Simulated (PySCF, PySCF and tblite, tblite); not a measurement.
# C₅H₁₁N: conformers and averaged spectra, part 3 of 3

PySCF and tblite. Atoms count from 0. Earlier steps stand in the parts before.

## Step 10: Couplings, conformer 3: B3LYP/6-31G*+pcJ-1

Job settings and geometry (Å):

```
{"job": {"xc": "B3LYP", "basis": {"default": "6-31G*", "H": "pcJ-1"}, "nuclei": ["H", "F", "P", "Si", "B"], "kind": "j"}, "charge": 0, "multiplicity": 1}
N      1.962290     0.398328     0.577687
C      0.871293     0.223727    -0.370899
C      0.259411    -1.186433    -0.230514
C     -1.119929    -0.979585     0.395844
C     -1.550197     0.379996    -0.143555
C     -0.269474     1.202608    -0.036418
H      2.724695    -0.234485     0.359003
H      2.323199     1.345357     0.526725
H      1.203461     0.378343    -1.413616
H      0.894315    -1.819658     0.386714
H      0.159815    -1.649968    -1.212666
H     -1.815752    -1.777564     0.140003
H     -1.030262    -0.929292     1.481083
H     -1.853429     0.287956    -1.188390
H     -2.373878     0.818741     0.417982
H     -0.273406     2.073133    -0.691371
H     -0.133629     1.539461     0.992011
```

Standard output:

```text
coarse grid: 13312 points
cycle   1  E = -251.8882012504  dE =  6.052e-01  |g| = 5.382e-01  |ddm| = 3.263e+00
cycle   2  E = -251.8390630897  dE =  4.914e-02  |g| = 7.082e-01  |ddm| = 1.185e+00
cycle   3  E = -251.9639779266  dE = -1.249e-01  |g| = 3.851e-02  |ddm| = 7.008e-01
cycle   4  E = -251.9642626971  dE = -2.848e-04  |g| = 1.487e-02  |ddm| = 5.173e-02
cycle   5  E = -251.9643066097  dE = -4.391e-05  |g| = 6.625e-03  |ddm| = 1.927e-02
cycle   6  E = -251.9643170301  dE = -1.042e-05  |g| = 6.903e-04  |ddm| = 6.101e-03
cycle   7  E = -251.9643171235  dE = -9.343e-08  |g| = 2.652e-04  |ddm| = 7.981e-04
final grid: 126128 points
cycle   8  E = -251.9171167671  dE = -4.723e-05  |g| = 7.279e-03  |ddm| = 2.608e-02
cycle   9  E = -251.9171070645  dE =  9.703e-06  |g| = 9.639e-03  |ddm| = 1.546e-02
cycle  10  E = -251.9171303663  dE = -2.330e-05  |g| = 3.498e-04  |ddm| = 9.062e-03
cycle  11  E = -251.9171303917  dE = -2.536e-08  |g| = 1.232e-04  |ddm| = 5.312e-04
cycle  12  E = -251.9171303946  dE = -2.908e-09  |g| = 5.905e-05  |ddm| = 1.675e-04
cycle  13  E = -251.9171303954  dE = -8.299e-10  |g| = 6.890e-06  |ddm| = 5.740e-05
converged SCF energy = -251.9171303954

Indirect spin-spin couplings (Hz)
  i      j    bonds     total        FC       PSO       DSO        SD
  6 H    7 H    2     -9.349    -9.262     4.255    -4.342         -
  6 H    8 H    3      2.647     2.802     0.410    -0.565         -
  6 H   10 H    4     -0.513    -0.301     0.449    -0.662         -
  6 H   11 H    5     -0.243     0.133     0.938    -1.314         -
  6 H   12 H    5     -0.185     0.076     0.557    -0.818         -
  6 H   13 H    5     -0.429    -0.011     1.008    -1.427         -
  6 H   15 H    4     -0.936    -0.337     1.356    -1.956         -
  6 H   16 H    4      0.259     0.902     1.469    -2.111         -
  7 H    8 H    3      1.934     2.143     0.499    -0.708         -
  7 H    9 H    4      0.324     0.960     1.498    -2.134         -
  7 H   10 H    4      0.587     1.199     1.424    -2.036         -
  7 H   12 H    5     -0.365    -0.032     0.712    -1.044         -
  7 H   13 H    5     -0.364     0.005     0.929    -1.298         -
  7 H   14 H    5     -0.312     0.007     0.811    -1.130         -
  7 H   15 H    4     -0.205    -0.277    -0.179     0.251         -
  8 H    9 H    3      1.192     1.733     1.162    -1.704         -
  8 H   10 H    3     10.376    10.055    -0.537     0.857         -
  8 H   11 H    4     -0.183     0.266     1.054    -1.504         -
  8 H   12 H    4     -1.103    -0.497     1.357    -1.963         -
  8 H   14 H    4     -1.314    -0.769     1.261    -1.806         -
  8 H   15 H    3      8.253     8.034    -0.324     0.543         -
  8 H   16 H    3      6.301     7.065     1.583    -2.347         -
  9 H   10 H    2    -13.271   -12.966     1.805    -2.110         -
  9 H   11 H    3      0.226     0.592     0.798    -1.164         -
  9 H   12 H    3      9.337     9.188    -0.184     0.333         -
  9 H   13 H    4     -0.961    -0.381     1.277    -1.858         -
  9 H   14 H    4      0.964     1.501     1.293    -1.831         -
  9 H   15 H    4     -1.099    -0.476     1.410    -2.032         -
  9 H   16 H    4     -0.186     0.129     0.630    -0.944         -
 10 H   11 H    3      8.413     8.312    -0.059     0.159         -
 10 H   12 H    3     12.049    12.913     1.750    -2.614         -
 10 H   14 H    4     -1.021    -0.457     1.248    -1.813         -
 10 H   15 H    4     -0.478    -0.100     0.829    -1.208         -
 10 H   16 H    4     -1.064    -0.445     1.404    -2.023         -
 11 H   12 H    2    -12.351   -11.989     1.893    -2.255         -
 11 H   13 H    3      6.170     6.169     0.114    -0.113         -
 11 H   14 H    3      0.486     0.797     0.695    -1.007         -
 11 H   15 H    4      0.914     1.462     1.337    -1.885         -
 11 H   16 H    4     -0.971    -0.419     1.218    -1.771         -
 12 H   13 H    3     13.176    14.096     1.835    -2.755         -
 12 H   14 H    3      6.086     6.072     0.089    -0.075         -
 12 H   15 H    4     -0.868    -0.295     1.256    -1.830         -
 13 H   14 H    2    -12.387   -12.029     1.895    -2.252         -
 13 H   15 H    3      7.566     7.515     0.014     0.038         -
 13 H   16 H    3     13.256    14.136     1.775    -2.655         -
 14 H   15 H    3      0.273     0.596     0.728    -1.052         -
 14 H   16 H    3      7.426     7.350    -0.031     0.107         -
 15 H   16 H    2    -12.511   -12.206     1.781    -2.086         -
```

Wall time 25 s (1 thread of Arm Neoverse V1, shared host); peak memory 0.93 GiB.

Key values: HOMO -6.16 eV, LUMO 1.23 eV; dipole 1.18 D.

## Step 11: Couplings, conformer 4: B3LYP/6-31G*+pcJ-1

Job settings and geometry (Å):

```
{"job": {"xc": "B3LYP", "basis": {"default": "6-31G*", "H": "pcJ-1"}, "nuclei": ["H", "F", "P", "Si", "B"], "kind": "j"}, "charge": 0, "multiplicity": 1}
N      1.820091    -1.109189    -0.561167
C      0.748798    -0.496605     0.206014
C      0.665652     1.008483    -0.073539
C     -0.802946     1.395640     0.159117
C     -1.584162     0.072927     0.258073
C     -0.622463    -0.999123    -0.248035
H      2.718204    -0.736657    -0.271694
H      1.836185    -2.111464    -0.405053
H      0.851119    -0.663376     1.294862
H      0.946817     1.166953    -1.114782
H      1.347887     1.580055     0.554658
H     -0.914967     1.976622     1.074563
H     -1.172047     2.006386    -0.663876
H     -1.845748    -0.131346     1.297614
H     -2.507154     0.097916    -0.319313
H     -0.857966    -1.989292     0.140727
H     -0.625407    -1.040991    -1.337452
```

Standard output:

```text
coarse grid: 13312 points
cycle   1  E = -251.8906838288  dE =  6.009e-01  |g| = 5.310e-01  |ddm| = 3.280e+00
cycle   2  E = -251.8484549815  dE =  4.223e-02  |g| = 6.816e-01  |ddm| = 1.167e+00
cycle   3  E = -251.9647822420  dE = -1.163e-01  |g| = 3.638e-02  |ddm| = 6.770e-01
cycle   4  E = -251.9650440455  dE = -2.618e-04  |g| = 1.288e-02  |ddm| = 5.029e-02
cycle   5  E = -251.9650754793  dE = -3.143e-05  |g| = 6.329e-03  |ddm| = 1.803e-02
cycle   6  E = -251.9650851534  dE = -9.674e-06  |g| = 5.154e-04  |ddm| = 6.004e-03
final grid: 126128 points
cycle   7  E = -251.9177894137  dE = -4.727e-05  |g| = 7.303e-03  |ddm| = 2.995e-02
cycle   8  E = -251.9177800437  dE =  9.370e-06  |g| = 9.520e-03  |ddm| = 1.564e-02
cycle   9  E = -251.9178032557  dE = -2.321e-05  |g| = 2.926e-04  |ddm| = 9.148e-03
cycle  10  E = -251.9178032714  dE = -1.568e-08  |g| = 1.388e-04  |ddm| = 4.784e-04
cycle  11  E = -251.9178032751  dE = -3.726e-09  |g| = 5.474e-05  |ddm| = 1.574e-04
cycle  12  E = -251.9178032758  dE = -6.494e-10  |g| = 6.062e-06  |ddm| = 4.460e-05
converged SCF energy = -251.9178032758

Indirect spin-spin couplings (Hz)
  i      j    bonds     total        FC       PSO       DSO        SD
  6 H    7 H    2     -9.540    -9.448     4.291    -4.383         -
  6 H    8 H    3      2.307     2.503     0.438    -0.634         -
  6 H   11 H    5     -0.295    -0.000     0.755    -1.050         -
  6 H   12 H    5     -0.308     0.032     0.856    -1.197         -
  6 H   13 H    5     -0.482    -0.096     0.924    -1.310         -
  6 H   15 H    4     -1.242    -0.635     1.370    -1.978         -
  6 H   16 H    4     -0.527     0.090     1.369    -1.987         -
  7 H    8 H    3      2.061     2.260     0.449    -0.648         -
  7 H    9 H    4     -0.233     0.392     1.403    -2.027         -
  7 H   10 H    4     -1.270    -0.662     1.373    -1.980         -
  7 H   11 H    5     -0.267     0.162     1.032    -1.461         -
  7 H   12 H    5     -0.228     0.205     1.034    -1.467         -
  7 H   13 H    5     -0.276    -0.010     0.677    -0.943         -
  7 H   14 H    5     -0.276     0.064     0.867    -1.207         -
  7 H   16 H    4     -0.252    -0.220     0.089    -0.122         -
  8 H    9 H    3      9.553    10.403     1.733    -2.582         -
  8 H   10 H    3      7.746     7.605    -0.166     0.308         -
  8 H   12 H    4     -1.191    -0.613     1.323    -1.901         -
  8 H   13 H    4      0.271    -0.021    -0.657     0.948         -
  8 H   14 H    4     -1.028    -0.484     1.240    -1.785         -
  8 H   15 H    3      5.910     5.826    -0.033     0.117         -
  8 H   16 H    3      9.973    10.859     1.778    -2.664         -
  9 H   10 H    2    -12.903   -12.620     1.777    -2.060         -
  9 H   11 H    3      8.474     9.227     1.534    -2.287         -
  9 H   12 H    3     13.981    13.752    -0.361     0.590         -
  9 H   13 H    4     -1.126    -0.512     1.377    -1.990         -
  9 H   14 H    4     -0.448    -0.102     0.708    -1.053         -
  9 H   15 H    4     -0.972    -0.396     1.261    -1.836         -
  9 H   16 H    4      0.285    -0.016    -0.695     0.996         -
 10 H   11 H    3     11.120    10.938    -0.224     0.406         -
 10 H   12 H    3      1.758     2.297     1.123    -1.662         -
 10 H   13 H    4     -0.532    -0.188     0.714    -1.057         -
 10 H   14 H    4     -1.112    -0.520     1.376    -1.968         -
 10 H   15 H    4      0.768     1.332     1.327    -1.891         -
 10 H   16 H    4     -0.847    -0.262     1.291    -1.876         -
 11 H   12 H    2    -14.019   -13.687     1.896    -2.227         -
 11 H   13 H    3     13.050    12.837    -0.319     0.532         -
 11 H   14 H    3      1.577     2.128     1.143    -1.694         -
 11 H   16 H    4     -1.175    -0.571     1.343    -1.947         -
 12 H   13 H    3      8.112     8.883     1.564    -2.334         -
 12 H   14 H    3     11.289    11.118    -0.191     0.362         -
 12 H   15 H    4     -1.238    -0.659     1.308    -1.887         -
 12 H   16 H    4     -0.283    -0.235     0.018    -0.066         -
 13 H   14 H    2    -13.452   -13.116     1.892    -2.228         -
 13 H   15 H    3      7.780     7.679    -0.054     0.155         -
 13 H   16 H    3     13.316    14.187     1.765    -2.637         -
 14 H   15 H    3      0.217     0.563     0.768    -1.114         -
 14 H   16 H    3      8.862     8.791    -0.047     0.118         -
 15 H   16 H    2    -12.054   -11.757     1.785    -2.082         -
```

Run time: 24 s. Hardware: 1 thread of Arm Neoverse V1, shared host; peak memory 0.93 GiB.

This run: HOMO -6.23 eV, LUMO 1.19 eV; dipole 1.23 D.

## Step 12: The ensemble: properties at B3LYP/pcSseg-1 in chloroform

Job settings and geometry (Å):

```
{"job": {"study": "conf", "smiles": "NC1CCCC1", "search": {"seed": 996, "n_embed": 90, "ff_keep": 18, "window": 3.0, "nmax": 10, "temps": [150, 200, 250, 298.15, 400], "t_ref": 298.15, "order": 0.0005}, "level": {"nmr": {"xc": "B3LYP", "basis": "pcSseg-1", "solvent": "chloroform"}, "j": {"xc": "B3LYP", "basis": {"default": "6-31G*", "H": "pcJ-1"}, "nuclei": ["H", "F", "P", "Si", "B"]}}, "kind": "conf"}, "charge": 0, "multiplicity": 1}
N      2.160006    -0.105042     0.657847
C      0.720936     0.057039     0.633539
C      0.158821     1.100610    -0.347468
C     -1.321911     0.742080    -0.431235
C     -1.375311    -0.791608    -0.297918
C      0.013558    -1.229251     0.191495
H      2.608193     0.750717     0.966581
H      2.503778    -0.316645    -0.274028
H      0.409370     0.317498     1.651453
H      0.638801     0.971273    -1.321214
H      0.323871     2.125408    -0.014410
H     -1.856156     1.209225     0.397193
H     -1.775949     1.088480    -1.358925
H     -2.150082    -1.086439     0.409042
H     -1.609979    -1.258138    -1.254313
H     -0.037213    -1.956804     0.998344
H      0.585346    -1.675988    -0.623618
```

Standard output:

```text
conformer  sym    E(xTB)   E(DFT)   G(298.15 K)  weight  dipole/D
    1     C1      0.000    0.333    0.656   0.1423    1.483
    2     C1      0.349    0.000    0.000   0.4304    1.471
    3     C1      0.962    0.589    0.711   0.1297    1.475
    4     C1      1.319    0.365    0.218   0.2977    1.550

mean shielding (ppm) by class
class atoms           150 K      200 K      250 K   298.15 K      400 K
  0 N  0            212.774    212.308    212.019    211.832    211.583
  1 C  1            120.616    120.901    121.079    121.195     121.35
  2 C  2,5          140.422    140.425    140.427    140.427    140.428
  3 C  3,4          154.673    154.432    154.278    154.176    154.039
  4 H  6,7           30.883     30.866     30.856     30.849     30.841
  5 H  8              28.51     28.475     28.453     28.438     28.419
  6 H  9,16          30.687     30.673     30.664     30.658     30.651
  7 H  10,15         29.896     29.891     29.888     29.886     29.884
  8 H  11,13         30.145     30.153     30.158     30.161     30.166
  9 H  12,14         30.031     30.032     30.032     30.033     30.033
```

Run time: 2.9 min. Hardware: 1 thread of Arm Neoverse V1, shared host. This counts the runs that the step sums up.

The search (ETKDG and KDG, MMFF94s, GFN2-xTB) embedded 90 structures, kept 4 distinct ones after the force field and 4 after xTB; 4 were carried on (window 3.0 kcal/mol at the search's own energies). Energies: B3LYP/pcSseg-1 in chloroform with D3(BJ).

The conformers at 298 K:

```csv
no.,group,mirror pair,ΔE xTB,ΔE DFT,ΔG,weight (%),μ (D),H6–N0–C1–C2 (°),"A, B, C (GHz)"
1,C1,yes,0.00,0.33,0.66,14.2,1.48,66,"5.72, 3.24, 2.51"
2,C1,yes,0.35,0.00,0.00,43.0,1.47,64,"6.38, 3.02, 2.27"
3,C1,yes,0.96,0.59,0.71,13.0,1.48,65,"5.95, 3.20, 2.43"
4,C1,yes,1.32,0.36,0.22,29.8,1.55,64,"6.40, 3.05, 2.28"
```

Energies in kcal/mol. ΔG holds xTB vibrations and rotation, symmetry numbers and mirror pairs.

Weights (%) by temperature:

```
no.  150 K  200 K  250 K  298 K  400 K
  2   56.6   49.8   45.7   43.0   39.6
  4   25.6   27.8   29.0   29.8   30.6
  1   10.3   12.4   13.5   14.2   15.1
  3    7.5   10.0   11.8   13.0   14.7
```

How the weights hang on the way they are made:

| scheme | 2 | 4 | 1 | 3 | mean μ (D) |
| --- | --- | --- | --- | --- | --- |
| DFT free energy | 43 | 30 | 14 | 13 | 1.50 |
| DFT energy, symmetry counted | 40 | 22 | 23 | 15 | 1.49 |
| DFT energy alone | 40 | 22 | 23 | 15 | 1.49 |
| xTB energy, symmetry counted | 30 | 6 | 54 | 11 | 1.48 |
| xTB free energy | 39 | 10 | 40 | 11 | 1.48 |
| lowest conformer only | 100 | 0 | 0 | 0 | 1.47 |
| equal weights | 25 | 25 | 25 | 25 | 1.50 |
| conformers found from three starts alone | 59 | 41 | 0 | 0 | 1.50 |

Shifts against references run at the same level (1H TMS 31.81, 13C TMS 182.6 ppm of shielding), by class of atoms, at 298 K:

```
   atoms                        environment      no. 2      no. 4      no. 1    average  measured
      C1                 sp3 CH bonded to N       63.4       61.3       58.5       61.4      53.4
  C2, C5                  sp3 CH2 in a ring       42.3       41.4       43.3       42.1      36.4
  C3, C4                  sp3 CH2 in a ring       26.8       27.8       30.7       28.4      24.0
      H8  hydrogen on an sp3 CH bonded to N       3.10       3.55       3.39       3.38         –
H10, H15   hydrogen on an sp3 CH2 in a ring       1.90       1.88       2.07       1.93         –
H12, H14   hydrogen on an sp3 CH2 in a ring       1.77       1.86       1.66       1.78         –
H11, H13   hydrogen on an sp3 CH2 in a ring       1.70       1.74       1.43       1.65         –
 H9, H16   hydrogen on an sp3 CH2 in a ring       1.04       1.26       1.18       1.16         –
  H6, H7      hydrogen on an amine nitrogen       0.78       1.26       0.90       0.96         –
      N0                     amine nitrogen  214.9 (σ)  213.7 (σ)  202.8 (σ)  211.8 (σ)         –
```

Measured: solution, not stated per compound (mostly CDCl3 or CCl4); Pretsch, Buehlmann, Badertscher, Structure Determination of Organic Compounds, 4th ed. (2009).

Couplings (Hz, B3LYP/6-31G*+pcJ-1; one pair named for each class), from conformers that hold 100 % of the weight:

| pair | bonds | no. 2 | no. 4 | no. 1 | average |
| --- | --- | --- | --- | --- | --- |
| H11–H12 | 2 | -13.9 | -13.7 | -12.7 | -13.5 |
| H9–H10 | 2 | -12.8 | -12.5 | -14.3 | -12.9 |
| H6–H7 | 2 | -9.0 | -9.5 | -8.8 | -9.2 |
| H11–H13 | 3 | 13.2 | 13.1 | 6.4 | 11.3 |
| H9–H12 | 3 | 11.1 | 11.4 | 8.1 | 10.4 |
| H12–H14 | 3 | 11.5 | 11.3 | 6.3 | 10.0 |
| H9–H11 | 3 | 10.7 | 10.9 | 6.2 | 9.6 |
| H10–H11 | 3 | 9.4 | 9.4 | 8.6 | 9.1 |
| H8–H9 | 3 | 10.3 | 9.8 | 2.4 | 8.2 |
| H8–H10 | 3 | 6.8 | 6.8 | 9.5 | 7.5 |
| H6–H8 | 3 | 8.6 | 2.2 | 9.5 | 6.0 |
| H8–H12 | 4 | -1.1 | -1.1 | -1.2 | -1.1 |
| H9–H13 | 4 | -1.1 | -1.1 | -1.1 | -1.1 |
| H10–H14 | 4 | -1.2 | -1.2 | -0.9 | -1.1 |
| H9–H15 | 4 | -0.9 | -0.9 | -1.1 | -0.9 |
| H6–H10 | 4 | -0.6 | -0.6 | -0.7 | -0.6 |

Effective distances for nuclear Overhauser effects, ⟨r⁻⁶⟩^(−1/6) over all pairs of two classes (Å): H11···H12 1.96; H9···H10 1.98; H8···H10 2.40; H6···H8 2.48; H9···H12 2.61; H10···H11 2.63; H6···H9 2.73; H8···H9 2.99.

## Step 13: Outcome

What follows sums up all 3 parts.

| quantity | value |
| --- | --- |
| conformers | 4; the first in weight is no. 2 (C1), 43 % at 298 K |
| root-mean-square dipole | 1.50 D |
| averaged 13C shifts (B3LYP/pcSseg-1 in chloroform) | 61.4, 42.1, 28.4 ppm |
| averaged 1H shifts (B3LYP/pcSseg-1 in chloroform) | 3.38, 1.93, 1.78, 1.65, 1.16, 0.96 ppm |

In words: Conformer 2 leads with 43 % at 298 K, and its share goes from 57 % at 150 K to 40 % at 400 K. xTB puts no. 1 lowest, DFT no. 2. Among conformers over 5 %, H8 differs by 0.76 ppm, while the average moves by 0.09 ppm from 150 to 400 K. Against 3 measured 13C shifts the average misses by 6.0 ppm, the leading conformer alone by 6.2 ppm. Vibration is missing from the shifts, so part of that gap is not the functional's. Among vicinal couplings, H8–H9 differs most between the conformers listed (10.3 for no. 2, 9.8 for no. 4, 2.4 for no. 1; average 8.2 Hz). Conformers 2, 4 (73 % of the weight) have an imaginary mode: no true minimum, yet counted in the averages. Protons on O, N, S or Se exchange and bind to solvent, so their values hold for the lone molecule only.
